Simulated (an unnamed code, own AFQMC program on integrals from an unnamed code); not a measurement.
# N2 (triplet): AFQMC on the coupled-cluster ladder at distance N1–N2 = 1.515 Å, 6-31G

Aim: compute N2 (triplet) with auxiliary-field quantum Monte Carlo on the same integrals as coupled cluster, and set the energies side by side.

The runs use the unnamed code, Gaussian basis, and an in-house AFQMC program on its integrals; all values are calculated; 6-31G, frozen cores.

To be run: Full CI; PBE (unrestricted); r2SCAN (unrestricted); PBE0 (unrestricted); B3LYP (unrestricted); wB97M-V (unrestricted); B2PLYP (unrestricted); CCSD(T) on UHF; Full CI; Full CI (quintet); CCSDT(Q) on UHF; CCSDTQ on UHF; Phaseless AFQMC, CISD trial on UHF; Phaseless AFQMC, single-determinant trial on UHF; Free-projection AFQMC, CISD trial on UHF; Phaseless AFQMC, CISD trial on UHF; Phaseless AFQMC, single-determinant trial on UHF; CCSD(T) on ROHF; Full CI; CCSDT(Q) on ROHF; CCSDTQ on ROHF; Phaseless AFQMC, CISD trial on ROHF; Phaseless AFQMC, single-determinant trial on ROHF; Free-projection AFQMC, CISD trial on ROHF; Phaseless AFQMC, CISD trial on ROHF; Phaseless AFQMC, single-determinant trial on ROHF.

18 further runs of the same task are left out: 1 for a known fault of the program, 17 that didn't finish.

### Step 1. The geometry

The geometry derives from a PBE0/def2-TZVP stationary point (not a proven minimum). One bond is set to the value named and the two fragments are kept rigid.

2 atoms, charge 0, spin multiplicity 3.

Atoms are counted from 1 here; the program's logs count them from 0.

Bond lengths: N1–N2 1.515 Å.

### Step 2. Full CI

File in.yaml:

```yaml
crystal:
  periodic: [false, false, false]
  atoms:
    - {symbol: N, position_ang: [0.000000, 0.000000, 0.000000]}
    - {symbol: N, position_ang: [0.000000, 0.000000, 1.515000]}
basis:
  gaussian: {orbitals: 6-31G}
magnetization: {spin_polarized: false, initial_magnetization: 2}
correlation: {method: fci, electrons: outside_noble_gas}
```

Run with:

```console
$ dft run in.yaml --threads 1 --pin off --events-out ev --progress --plain --max-ram 24576MiB --backend cuda --devices 0, --max-vram 18GiB
```

What it wrote (excerpt; [...] marks lines left out):

```text
Functional definition: HF
  name "HF"
  cite "Fock, Z. Phys. 61, 126 (1930) doi:10.1007/BF01340294"
  parent pbe
[...]
404 factors; integrals over basis functions are off by at most 2.0e-8 eV
[...]
mean field -2955.88714542 eV, -108.6268490221 hartree, gradient 1.2e-6 eV, S^2 2.000000; 8 other end points of the search recorded, 0 dependent functions left out
[...]
determinant -2955.88714542 eV, -108.6268490221 hartree, with singles and doubles -2962.18541958 eV, -108.8583063282 hartree
determinant -2954.72249632 eV, -108.5840489570 hartree, with singles and doubles -2960.87327913 eV, -108.8100860559 hartree
determinant -2955.88714542 eV, -108.6268490221 hartree, with singles and doubles -2962.34985396 eV, -108.8643491801 hartree
unrestricted determinant -2957.35210132 eV, -108.6806851581 hartree, S^2 2.8177
2 core orbitals not correlated: weight in the atoms' cores, before any rotation towards them, 1.000 or more for the frozen orbitals, at most 0.000 for the correlated occupied ones
reference -2955.88714542 eV, -108.6268490221 hartree; 6, 4 occupied and 10, 12 virtual orbitals, 404 factors
state -2963.14311168 eV, -108.8935008638 hartree
Total energy: -2963.14311168 eV, -108.8935008638 hartree
```

Wall time 35 s (1 × NVIDIA H100 80GB HBM3 with 1 thread of AMD EPYC 7R13 (Zen 3), shared host); peak host memory 1.5 GiB.

From the report: 2,388,528 determinants, symmetry B1u.

### Step 3. PBE (unrestricted)

File in.yaml:

```yaml
crystal:
  periodic: [false, false, false]
  atoms:
    - {symbol: N, position_ang: [0.000000, 0.000000, 0.000000]}
    - {symbol: N, position_ang: [0.000000, 0.000000, 1.515000]}
basis:
  gaussian: {orbitals: 6-31G}
magnetization: {spin_polarized: true, initial_magnetization: 2}
hamiltonian: {xc: {name: PBE}}
output: {orbitals: {seedname: orbitals}}
```

Run with:

```console
$ dft run in.yaml --threads 1 --pin off --events-out ev --progress --plain --max-ram 8192MiB --backend cpu
```

What it wrote (excerpt; [...] marks lines left out):

```text
Functional definition: PBE
  name "PBE"
  cite "Perdew, Burke & Ernzerhof, Phys. Rev. Lett. 77, 3865 (1996) doi:10.1103/PhysRevLett.77.3865"
  parent pbe
[...]
267 factors; integrals over basis functions are off by at most 6.9e-5 eV
[...]
mean field -2969.08186911 eV, -109.1117461737 hartree, gradient 2.5e-5 eV, S^2 2.001523; 11 other end points of the search recorded, 0 dependent functions left out
reference -2969.08187921 eV, -109.1117465451 hartree; 8, 6 occupied and 10, 12 virtual orbitals, 267 factors
Total energy: -2969.08187921 eV, -109.1117465451 hartree
```

It took 1.1 s on 1 thread of AMD EPYC 7R13 (Zen 3), shared host; peak memory 1.5 GiB.

From the report: ⟨S²⟩ of the determinant 2.002 (pure triplet: 2.00).

### Step 4. r2SCAN (unrestricted)

in.yaml: that of step 3 with these lines changed.

```diff
@@ -8,3 +8,2 @@
 magnetization: {spin_polarized: true, initial_magnetization: 2}
-hamiltonian: {xc: {name: PBE}}
-output: {orbitals: {seedname: orbitals}}
+hamiltonian: {xc: {name: r2SCAN}}
```

The command is unchanged.

What it wrote (excerpt; [...] marks lines left out):

```text
Functional definition: r2SCAN
  name "r2SCAN"
  cite "Furness, Kaplan, Ning, Perdew & Sun, J. Phys. Chem. Lett. 11, 8208 (2020) doi:10.1021/acs.jpclett.0c02405"
  cite "Furness, Kaplan, Ning, Perdew & Sun, J. Phys. Chem. Lett. 11, 9248 (2020) doi:10.1021/acs.jpclett.0c03077"
  parent r2scan
[...]
267 factors; integrals over basis functions are off by at most 6.9e-5 eV
[...]
mean field -2970.65024080 eV, -109.1693827703 hartree, gradient 1.3e-6 eV, S^2 2.017961; 9 other end points of the search recorded, 0 dependent functions left out
reference -2970.65024343 eV, -109.1693828668 hartree; 8, 6 occupied and 10, 12 virtual orbitals, 267 factors
Total energy: -2970.65024343 eV, -109.1693828668 hartree
```

Run time: 2.9 s. Hardware: 1 thread of AMD EPYC 7R13 (Zen 3), shared host; peak memory 1.5 GiB.

From the report: ⟨S²⟩ of the determinant 2.018 (pure triplet: 2.00).

### Step 5. PBE0 (unrestricted)

in.yaml: that of step 4 with these lines changed.

```diff
@@ -8,2 +8,3 @@
 magnetization: {spin_polarized: true, initial_magnetization: 2}
-hamiltonian: {xc: {name: r2SCAN}}
+hamiltonian: {xc: {name: PBE0}}
+output: {orbitals: {seedname: orbitals}}
```

The command is unchanged.

What it wrote (excerpt; [...] marks lines left out):

```text
Functional definition: PBE0
  name "PBE0"
  cite "Adamo & Barone, J. Chem. Phys. 110, 6158 (1999) doi:10.1063/1.478522"
  cite "Perdew, Burke & Ernzerhof, Phys. Rev. Lett. 77, 3865 (1996) doi:10.1103/PhysRevLett.77.3865"
  parent pbe
[...]
267 factors; integrals over basis functions are off by at most 6.9e-5 eV
[...]
mean field -2968.61506634 eV, -109.0945914885 hartree, gradient 6.1e-6 eV, S^2 2.199393; 5 other end points of the search recorded, 0 dependent functions left out
reference -2968.61507412 eV, -109.0945917743 hartree; 8, 6 occupied and 10, 12 virtual orbitals, 267 factors
Total energy: -2968.61507412 eV, -109.0945917743 hartree
```

It took 0.73 s on 1 thread of AMD EPYC 7R13 (Zen 3), shared host; peak memory 1.5 GiB.

From the report: ⟨S²⟩ of the determinant 2.199 (pure triplet: 2.00).

### Step 6. B3LYP (unrestricted)

in.yaml: that of step 5 with these lines changed.

```diff
@@ -8,3 +8,2 @@
 magnetization: {spin_polarized: true, initial_magnetization: 2}
-hamiltonian: {xc: {name: PBE0}}
-output: {orbitals: {seedname: orbitals}}
+hamiltonian: {xc: {name: B3LYP}}
```

Same command.

What it wrote (excerpt; [...] marks lines left out):

```text
Functional definition: B3LYP
  name "B3LYP"
  cite "Stephens, Devlin, Chabalowski & Frisch, J. Phys. Chem. 98, 11623 (1994) doi:10.1021/j100096a001"
  cite "Becke, Phys. Rev. A 38, 3098 (1988) doi:10.1103/PhysRevA.38.3098"
  cite "Lee, Yang & Parr, Phys. Rev. B 37, 785 (1988) doi:10.1103/PhysRevB.37.785"
  cite "Vosko, Wilk & Nusair, Can. J. Phys. 58, 1200 (1980) doi:10.1139/p80-159"
[...]
267 factors; integrals over basis functions are off by at most 6.9e-5 eV
[...]
mean field -2972.12738278 eV, -109.2236667370 hartree, gradient 4.8e-6 eV, S^2 2.049144; 8 other end points of the search recorded, 0 dependent functions left out
reference -2972.12748844 eV, -109.2236706197 hartree; 8, 6 occupied and 10, 12 virtual orbitals, 267 factors
Total energy: -2972.12748844 eV, -109.2236706197 hartree
```

It took 1.2 s on 1 thread of AMD EPYC 7R13 (Zen 3), shared host; peak memory 1.5 GiB.

From the report: ⟨S²⟩ of the determinant 2.049 (pure triplet: 2.00).

### Step 7. wB97M-V (unrestricted)

in.yaml: that of step 6 with these lines changed.

```diff
@@ -8,2 +8,3 @@
 magnetization: {spin_polarized: true, initial_magnetization: 2}
-hamiltonian: {xc: {name: B3LYP}}
+hamiltonian: {xc: {name: wB97M-V}}
+output: {orbitals: {seedname: orbitals}}
```

Same command.

What it wrote (excerpt; [...] marks lines left out):

```text
Functional definition: wB97M-V
  name "wB97M-V"
  cite "Mardirossian & Head-Gordon, J. Chem. Phys. 144, 214110 (2016) doi:10.1063/1.4952647"
  cite "Becke, J. Chem. Phys. 107, 8554 (1997) doi:10.1063/1.475007"
  cite "Vydrov & Van Voorhis, J. Chem. Phys. 133, 244103 (2010) doi:10.1063/1.3521275"
  # Of w^i u^j: cxij and so on, Table III.
[...]
  gx(w, u) = 1 - cx + cx01*u + cx10*w
[...]
267 factors; integrals over basis functions are off by at most 6.9e-5 eV
78 factors; integrals over basis functions are off by at most 3.1e-6 eV
[...]
mean field -2970.99932857 eV, -109.1822115093 hartree, gradient 7.1e-6 eV, S^2 2.038103; 7 other end points of the search recorded, 0 dependent functions left out
reference -2970.99934111 eV, -109.1822119700 hartree; 8, 6 occupied and 10, 12 virtual orbitals, 267 factors
Total energy: -2970.99934111 eV, -109.1822119700 hartree
```

It took 3.3 s on 1 thread of AMD EPYC 7R13 (Zen 3), shared host; peak memory 1.5 GiB.

From the report: ⟨S²⟩ of the determinant 2.038 (pure triplet: 2.00).

### Step 8. B2PLYP (unrestricted)

in.yaml: that of step 7 with these lines changed.

```diff
@@ -8,3 +8,3 @@
 magnetization: {spin_polarized: true, initial_magnetization: 2}
-hamiltonian: {xc: {name: wB97M-V}}
-output: {orbitals: {seedname: orbitals}}
+hamiltonian: {xc: {name: B2PLYP}}
+correlation: {electrons: outside_noble_gas}
```

Launched as before.

What it wrote (excerpt; [...] marks lines left out):

```text
Functional definition: B2PLYP
  name "B2PLYP"
  cite "Grimme, J. Chem. Phys. 124, 034108 (2006) doi:10.1063/1.2148954"
  cite "Becke, Phys. Rev. A 38, 3098 (1988) doi:10.1103/PhysRevA.38.3098"
  cite "Lee, Yang & Parr, Phys. Rev. B 37, 785 (1988) doi:10.1103/PhysRevB.37.785"
[...]
267 factors; integrals over basis functions are off by at most 6.9e-5 eV
[...]
mean field -2967.03065288 eV, -109.0363653679 hartree, gradient 6.2e-6 eV, S^2 2.559353; 10 other end points of the search recorded, 0 dependent functions left out
2 core orbitals not correlated: weight in the atoms' cores, before any rotation towards them, 1.000 or more for the frozen orbitals, at most 0.000 for the correlated occupied ones
reference -2967.03072180 eV, -109.0363679004 hartree; 6, 4 occupied and 10, 12 virtual orbitals, 267 factors
second order -5.16957503 eV of doubles, -0.00000000 eV of singles
Total energy: -2968.42650706 eV, -109.0876620626 hartree
```

It took 1.6 s on 1 thread of AMD EPYC 7R13 (Zen 3), shared host; peak memory 1.5 GiB.

From the report: ⟨S²⟩ of the determinant 2.559 (pure triplet: 2.00). The determinant is far from a pure spin state, so its energy mixes those of several spin states (harmless only where they are near-degenerate, as at dissociation).

### Step 9. CCSD(T) on UHF

in.yaml: that of step 8 with these lines changed.

```diff
@@ -8,3 +8,2 @@
 magnetization: {spin_polarized: true, initial_magnetization: 2}
-hamiltonian: {xc: {name: B2PLYP}}
-correlation: {electrons: outside_noble_gas}
+correlation: {method: ccsd_t, electrons: outside_noble_gas, hamiltonian_folder: ham}
```

Run with:

```console
$ dft run in.yaml --threads 1 --pin off --events-out ev --progress --plain --max-ram 24576MiB --backend cuda --devices 0, --max-vram 18GiB
```

What it wrote (excerpt; [...] marks lines left out):

```text
Functional definition: HF
  name "HF"
  cite "Fock, Z. Phys. 61, 126 (1930) doi:10.1007/BF01340294"
  parent pbe
[...]
267 factors; integrals over basis functions are off by at most 6.9e-5 eV
[...]
mean field -2957.35202990 eV, -108.6806825337 hartree, gradient 8.4e-6 eV, S^2 2.817671; 16 other end points of the search recorded, 0 dependent functions left out
determinant -2957.35202990 eV, -108.6806825337 hartree, with singles and doubles -2962.13951659 eV, -108.8566194245 hartree
[...]
reference -2957.35202990 eV, -108.6806825337 hartree; 6, 4 occupied and 10, 12 virtual orbitals, 267 factors
second order -3.24686506 eV of doubles, -0.00000000 eV of singles
cycle   1  -5.07271760 eV  change   -9.1e-6 eV  update   3.5e-6
cycle   2  -5.07272906 eV  change   -1.1e-5 eV  update   2.5e-6
perturbative correction -0.51841517 eV, -0.0190514059 hartree
WARN: these amplitudes may be one of several solutions (largest doubles amplitude 0.50, level shift 0.00 eV)
Total energy: -2962.94317412 eV, -108.8861532941 hartree
```

It took 18 s on 1 × NVIDIA H100 80GB HBM3 with 1 thread of AMD EPYC 7R13 (Zen 3), shared host; peak host memory 1.5 GiB.

From the report: ⟨S²⟩ of the determinant 2.818 (pure triplet: 2.00); correlation -5.5911 eV; T1 0.106; largest double amplitude 0.50. The determinant is far from a pure spin state, so its energy mixes those of several spin states (harmless only where they are near-degenerate, as at dissociation). The report flags that the cluster equations may have other roots.

This run also writes the integrals to the folder ham.

### Step 10. Full CI

File in.yaml:

```yaml
hamiltonian:
  integrals:
    folder: ../ham
correlation: {method: fci}
```

Same command.

What it wrote:

```text
Functional definition: HF
  name "HF"
  cite "Fock, Z. Phys. 61, 126 (1930) doi:10.1007/BF01340294"
  parent pbe
  exchange = exact_x
  correlation = 0
reference -2957.35202990 eV, -108.6806825337 hartree; 6, 4 occupied and 10, 12 virtual orbitals, 267 factors
state -2963.14290998 eV, -108.8934934514 hartree
Total energy: -2963.14290998 eV, -108.8934934514 hartree
```

Run time: 16 s. Hardware: 1 × NVIDIA H100 80GB HBM3 with 1 thread of AMD EPYC 7R13 (Zen 3), shared host; peak host memory 1.5 GiB.

From the report: 14,574,560 determinants.

### Step 11. Full CI (quintet)

File in.yaml:

```yaml
crystal:
  periodic: [false, false, false]
  atoms:
    - {symbol: N, position_ang: [0.000000, 0.000000, 0.000000]}
    - {symbol: N, position_ang: [0.000000, 0.000000, 1.515000]}
basis:
  gaussian: {orbitals: 6-31G}
magnetization: {spin_polarized: false, initial_magnetization: 4}
correlation: {method: fci, electrons: outside_noble_gas}
```

The command is unchanged.

What it wrote (excerpt; [...] marks lines left out):

```text
Functional definition: HF
  name "HF"
  cite "Fock, Z. Phys. 61, 126 (1930) doi:10.1007/BF01340294"
  parent pbe
[...]
404 factors; integrals over basis functions are off by at most 2.0e-8 eV
[...]
mean field -2957.01138498 eV, -108.6681640637 hartree, gradient 7.0e-6 eV, S^2 6.000000; 2 other end points of the search recorded, 0 dependent functions left out
2 core orbitals not correlated: weight in the atoms' cores, before any rotation towards them, 1.000 or more for the frozen orbitals, at most 0.000 for the correlated occupied ones
reference -2957.01138498 eV, -108.6681640637 hartree; 7, 3 occupied and 9, 13 virtual orbitals, 404 factors
state -2960.69858800 eV, -108.8036662753 hartree
Total energy: -2960.69858800 eV, -108.8036662753 hartree
```

Run time: 19 s. Hardware: 1 × NVIDIA H100 80GB HBM3 with 1 thread of AMD EPYC 7R13 (Zen 3), shared host; peak host memory 1.5 GiB.

From the report: 801,328 determinants, symmetry Ag.

### Step 12. CCSDT(Q) on UHF

File in.yaml:

```yaml
crystal:
  periodic: [false, false, false]
  atoms:
    - {symbol: N, position_ang: [0.000000, 0.000000, 0.000000]}
    - {symbol: N, position_ang: [0.000000, 0.000000, 1.515000]}
basis:
  gaussian: {orbitals: 6-31G}
magnetization: {spin_polarized: true, initial_magnetization: 2}
correlation: {method: ccsdt_q, electrons: outside_noble_gas}
```

Same command.

What it wrote (excerpt; [...] marks lines left out):

```text
Functional definition: HF
  name "HF"
  cite "Fock, Z. Phys. 61, 126 (1930) doi:10.1007/BF01340294"
  parent pbe
[...]
404 factors; integrals over basis functions are off by at most 2.0e-8 eV
[...]
mean field -2957.35210132 eV, -108.6806851582 hartree, gradient 8.4e-6 eV, S^2 2.817676; 16 other end points of the search recorded, 0 dependent functions left out
determinant -2957.35210132 eV, -108.6806851582 hartree, with singles and doubles -2962.13953738 eV, -108.8566201884 hartree
[...]
reference -2957.35210132 eV, -108.6806851582 hartree; 6, 4 occupied and 10, 12 virtual orbitals, 404 factors
second order -3.24685591 eV of doubles, -0.00000000 eV of singles
cycle   1  -3.60911219 eV  change   -3.6e-1 eV  update   9.6e-2
[...]
cycle  39  -5.77788471 eV  change    9.5e-8 eV  update   7.6e-8
perturbative correction -0.12347457 eV, -0.0045376066 hartree
WARN: these amplitudes may be one of several solutions (largest doubles amplitude 1.16, level shift 0.00 eV)
Total energy: -2963.25346059 eV, -108.8975561115 hartree
```

Wall time 13 s (1 × NVIDIA H100 80GB HBM3 with 1 thread of AMD EPYC 7R13 (Zen 3), shared host); peak host memory 1.5 GiB.

From the report: ⟨S²⟩ of the determinant 2.818 (pure triplet: 2.00); correlation -5.9014 eV; T1 0.113; largest double amplitude 1.16. The determinant is far from a pure spin state, so its energy mixes those of several spin states (harmless only where they are near-degenerate, as at dissociation). The report flags that the cluster equations may have other roots.

### Step 13. CCSDTQ on UHF

in.yaml: that of step 12 with these lines changed.

```diff
@@ -8,2 +8,2 @@
 magnetization: {spin_polarized: true, initial_magnetization: 2}
-correlation: {method: ccsdt_q, electrons: outside_noble_gas}
+correlation: {method: ccsdtq, electrons: outside_noble_gas}
```

The command is unchanged.

What it wrote (excerpt; [...] marks lines left out):

```text
Functional definition: HF
  name "HF"
  cite "Fock, Z. Phys. 61, 126 (1930) doi:10.1007/BF01340294"
  parent pbe
[...]
404 factors; integrals over basis functions are off by at most 2.0e-8 eV
[...]
mean field -2957.35210132 eV, -108.6806851582 hartree, gradient 8.4e-6 eV, S^2 2.817676; 16 other end points of the search recorded, 0 dependent functions left out
determinant -2957.35210132 eV, -108.6806851582 hartree, with singles and doubles -2962.13953738 eV, -108.8566201884 hartree
[...]
reference -2957.35210132 eV, -108.6806851582 hartree; 6, 4 occupied and 10, 12 virtual orbitals, 404 factors
second order -3.24685591 eV of doubles, -0.00000000 eV of singles
cycle   1  -3.60911320 eV  change   -3.6e-1 eV  update   9.6e-2
[...]
cycle  40  -5.78946758 eV  change   -1.3e-7 eV  update   1.2e-7
WARN: these amplitudes may be one of several solutions (largest doubles amplitude 1.16, level shift 0.00 eV)
Total energy: -2963.14156890 eV, -108.8934441674 hartree
```

It took 56 s on 1 × NVIDIA H100 80GB HBM3 with 1 thread of AMD EPYC 7R13 (Zen 3), shared host; peak host memory 1.5 GiB.

From the report: ⟨S²⟩ of the determinant 2.818 (pure triplet: 2.00); correlation -5.7895 eV; T1 0.114; largest double amplitude 1.16. The determinant is far from a pure spin state, so its energy mixes those of several spin states (harmless only where they are near-degenerate, as at dissociation). The report flags that the cluster equations may have other roots.

### Step 14. Phaseless AFQMC, CISD trial on UHF

It reads the integrals that the CCSD(T) run on this determinant wrote.

Run with:

```console
$ afqmc ham --method phaseless --trial cisd --walkers 4000 --populations 20 --least-time 60 --time-step 0.005 --steps-per-block 50 --equilibration-blocks 28 --max-blocks 4000 --target-error 0.00019 --factor-cut 1e-05 --start spin_pure --seed 5482 --release-times 0.24,0.51,0.99,1.62,2.4 --release-step 0.03 --release-every 3 --taylor-order 6
```

What it wrote:

```text
orbitals 16  electrons 6 4  factors 91 of 267
reference energy -108.68068253 Eh
CCSD correlation -0.18642098 Eh in 21 cycles, weight of the determinant in the CISD state 0.5204
energy of the start -108.828411 Eh
 block  time / (1/Eh)  mean weight  energy / Eh
     1     0.250  1.0002  -108.846265
     2     0.500  1.0001  -108.856792
     3     0.750  1.0001  -108.863627
     4     1.000  1.0000  -108.869172
     5     1.250  0.9998  -108.873235
     6     1.500  1.0001  -108.875033
     7     1.750  1.0001  -108.875110
     8     2.000  1.0001  -108.876116
     9     2.250  0.9999  -108.875276
    10     2.500  0.9999  -108.878032
    19     4.750  1.0001  -108.880080
    28     7.000  0.9999  -108.878707
    37     9.250  0.9999  -108.877730
    46    11.500  0.9998  -108.882305
    55    13.750  0.9999  -108.883152
    64    16.000  0.9999  -108.882256
    73    18.250  0.9999  -108.882266
    82    20.500  1.0000  -108.886865
    91    22.750  1.0000  -108.885389
   100    25.000  1.0003  -108.886040
   109    27.250  1.0002  -108.886877
   118    29.500  1.0002  -108.883072
   127    31.750  1.0001  -108.886031
   136    34.000  1.0001  -108.885165
   145    36.250  1.0000  -108.884475
   154    38.500  1.0001  -108.884936
   163    40.750  1.0001  -108.888430
   172    43.000  1.0001  -108.887522
   181    45.250  1.0000  -108.886930
   190    47.500  0.9999  -108.889132
   199    49.750  0.9999  -108.886814
   208    52.000  1.0000  -108.883099
   217    54.250  1.0002  -108.885570
   226    56.500  1.0002  -108.886379
   235    58.750  1.0000  -108.884776
   244    61.000  1.0002  -108.885480
   253    63.250  1.0000  -108.887004
   262    65.500  0.9996  -108.888305
   271    67.750  0.9999  -108.883796
   280    70.000  0.9999  -108.889313
   289    72.250  1.0001  -108.885874
   298    74.500  1.0000  -108.887606
   307    76.750  0.9999  -108.887631
   316    79.000  0.9998  -108.882137
   325    81.250  1.0000  -108.883714
   334    83.500  1.0000  -108.884101
   343    85.750  1.0002  -108.884214
   352    88.000  1.0001  -108.885061
   361    90.250  1.0001  -108.884593
   370    92.500  1.0002  -108.885974
   379    94.750  1.0003  -108.884322
   388    97.000  1.0001  -108.884436
   397    99.250  1.0000  -108.885246
error from the spread of 20 populations
released: time / (1/Eh)  energy / Eh  error  mean overlap
  0.24  -108.890862  0.005027  0.9998
  0.51  -108.886633  0.000466  0.9997
  0.99  -108.887526  0.000253  1.0016
  1.62  -108.888123  0.000294  1.0037
  2.40  -108.888532  0.000397  1.0078
energy -108.885039 +/- 0.000232 Eh
```

Hardware: 1 × NVIDIA H100 80GB HBM3 with 2 threads of AMD EPYC 7R13 (Zen 3), shared host.

Energy -2962.9129 ± 0.0063 eV. Caveats: constraint bias not in the error; other roots.

(Part 1 of 3 ends here.)
